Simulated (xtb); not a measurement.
xtb input (GFN1-xTB):

```bash
xtb mol.xyz --gfn 1 --sp --chrg 0 --uhf 0
```
mol.xyz:
```
5

Si    -0.00000000    -0.00000000     0.00000000
H      0.87559489     0.85467525     0.83309847
H     -0.82219976    -0.86546541     0.87529791
H     -0.88619780     0.85452031    -0.82197187
H      0.83280267    -0.84373015    -0.88642451
```

Output:

```
           -------------------------------------------------
          |                Calculation Setup                |
           -------------------------------------------------

           -------------------------------------------------
          |                 G F N 1 - x T B                 |
           -------------------------------------------------

        Reference                      10.1021/acs.jctc.7b00118
      * Hamiltonian:
        H0-scaling (s, p, d)           1.850000    2.250000    2.000000
        zeta-weighting                 0.000000
      * Dispersion:
        s8                             2.400000
        a1                             0.630000
        a2                             5.000000
        s9                             0.000000
      * Repulsion:
        kExp                           1.500000
        rExp                           1.000000
      * Coulomb:
        alpha                          2.000000
        third order                    atomic
        anisotropic                    false
      * Halogen bond correction:
        rad-scale                      1.300000
        damping                        0.440000

          ...................................................
          :                      SETUP                      :
          :.................................................:
          :  # basis functions                  18          :
          :  # atomic orbitals                  17          :
          :  # shells                           11          :
          :  # electrons                         8          :
          :  # halogen bonds                     0          :
          :  max. iterations                   250          :
          :  Hamiltonian                  GFN1-xTB          :
          :  restarted?                      false          :
          :  GBSA solvation                  false          :
          :  PC potential                    false          :
          :  electronic temp.          300.0000000     K    :
          :  accuracy                    1.0000000          :
          :  -> integral cutoff          0.2500000E+02      :
          :  -> integral neglect         0.1000000E-07      :
          :  -> SCF convergence          0.1000000E-05 Eh   :
          :  -> wf. convergence          0.2000000E-04 e    :
          :  Broyden damping             0.4000000          :
          :  net charge                          0          :
          :  unpaired electrons                  0          :
          ...................................................

 iter      E             dE          RMSdq      gap      omega  full diag
   1     -4.0253936 -0.402539E+01  0.426E+00    8.18       0.0  T
   2     -4.0370684 -0.116748E-01  0.227E+00    7.70       1.0  T
   3     -4.0382046 -0.113619E-02  0.599E-01    7.22       1.0  T
   4     -4.0390453 -0.840708E-03  0.304E-01    7.48       1.0  T
   5     -4.0391488 -0.103438E-03  0.338E-02    7.42       1.3  T
   6     -4.0391509 -0.213350E-05  0.131E-02    7.42       3.4  T
   7     -4.0391513 -0.381965E-06  0.543E-05    7.42     823.0  T
   8     -4.0391513 -0.573497E-11  0.661E-06    7.42    6769.0  T

   *** convergence criteria satisfied after 8 iterations ***

         #    Occupation            Energy/Eh            Energy/eV
      -------------------------------------------------------------
         1        2.0000           -0.6476606             -17.6237
         2        2.0000           -0.4803642             -13.0714
         3        2.0000           -0.4803642             -13.0714
         4        2.0000           -0.4803642             -13.0714 (HOMO)
         5                         -0.2078503              -5.6559 (LUMO)
         6                         -0.2078503              -5.6559
         7                         -0.2078503              -5.6559
         8                         -0.1387463              -3.7755
         9                         -0.1387463              -3.7755
       ...                                ...                  ...
        17                          1.2334010              33.5626
      -------------------------------------------------------------
                  HL-Gap            0.2725139 Eh            7.4155 eV
             Fermi-level           -0.3441073 Eh           -9.3636 eV

 SCC (total)                   0 d,  0 h,  0 min,  0.004 sec
 SCC setup                      ...        0 min,  0.000 sec (  2.870%)
 Dispersion                     ...        0 min,  0.000 sec (  0.835%)
 classical contributions        ...        0 min,  0.000 sec (  0.354%)
 integral evaluation            ...        0 min,  0.001 sec ( 22.662%)
 iterations                     ...        0 min,  0.001 sec ( 29.251%)
 molecular gradient             ...        0 min,  0.002 sec ( 40.368%)
 printout                       ...        0 min,  0.000 sec (  3.237%)

         :::::::::::::::::::::::::::::::::::::::::::::::::::::
         ::                     SUMMARY                     ::
         :::::::::::::::::::::::::::::::::::::::::::::::::::::
         :: total energy              -4.008937100323 Eh    ::
         :: gradient norm              0.018620886128 Eh/a0 ::
         :: HOMO-LUMO gap              7.415480433225 eV    ::
         ::.................................................::
         :: SCC energy                -4.039151281250 Eh    ::
         :: -> electrostatic           0.005445379656 Eh    ::
         :: repulsion energy           0.030894658306 Eh    ::
         :: dispersion energy         -0.000680477380 Eh    ::
         :: halogen bond corr.         0.000000000000 Eh    ::
         :: add. restraining           0.000000000000 Eh    ::
         :: total charge               0.000000000000 e     ::
         :::::::::::::::::::::::::::::::::::::::::::::::::::::

           -------------------------------------------------
          |                Property Printout                |
           -------------------------------------------------

    * Orbital Energies and Occupations

         #    Occupation            Energy/Eh            Energy/eV
      -------------------------------------------------------------
         1        2.0000           -0.6476606             -17.6237
         2        2.0000           -0.4803642             -13.0714
         3        2.0000           -0.4803642             -13.0714
         4        2.0000           -0.4803642             -13.0714 (HOMO)
         5                         -0.2078503              -5.6559 (LUMO)
         6                         -0.2078503              -5.6559
         7                         -0.2078503              -5.6559
         8                         -0.1387463              -3.7755
         9                         -0.1387463              -3.7755
        10                         -0.0689548              -1.8764
        11                         -0.0689548              -1.8764
        12                         -0.0689548              -1.8764
        13                         -0.0513212              -1.3965
        14                          0.3820827              10.3970
        15                          1.2334010              33.5625
       ...                                ...                  ...
        17                          1.2334010              33.5626
      -------------------------------------------------------------
                  HL-Gap            0.2725139 Eh            7.4155 eV
             Fermi-level           -0.3441073 Eh           -9.3636 eV

  Mulliken/CM5 charges         n(s)   n(p)   n(d)
     1Si    0.27452 -0.04733   1.342  1.966  0.417
     2H    -0.06863  0.01183   1.069  0.000  0.000
     3H    -0.06863  0.01183   1.069  0.000  0.000
Note: The following floating-point exceptions are signalling: IEEE_DENORMAL
normal termination of xtb
     4H    -0.06863  0.01183   1.069  0.000  0.000
     5H    -0.06863  0.01183   1.069  0.000  0.000

Wiberg/Mayer (AO) data.
largest (>0.10) Wiberg bond orders for each atom

 ---------------------------------------------------------------------------
     #   Z sym  total        # sym  WBO       # sym  WBO       # sym  WBO
 ---------------------------------------------------------------------------
     1  14 Si   3.756 --     3 H    0.939     2 H    0.939     4 H    0.939
                             5 H    0.939
     2   1 H    0.990 --     1 Si   0.939
     3   1 H    0.990 --     1 Si   0.939
     4   1 H    0.990 --     1 Si   0.939
     5   1 H    0.990 --     1 Si   0.939
 ---------------------------------------------------------------------------

Topologies differ in total number of bonds
Writing topology from bond orders to xtbtopo.mol

 dipole moment from electron density (au)
     X       Y       Z
  -0.0000   0.0000   0.0000  total (Debye):    0.000

           -------------------------------------------------
          | TOTAL ENERGY               -4.008937100323 Eh   |
          | GRADIENT NORM               0.018620886128 Eh/α |
          | HOMO-LUMO GAP               7.415480433225 eV   |
           -------------------------------------------------

------------------------------------------------------------------------
------------------------------------------------------------------------
 total:
 SCF:
```
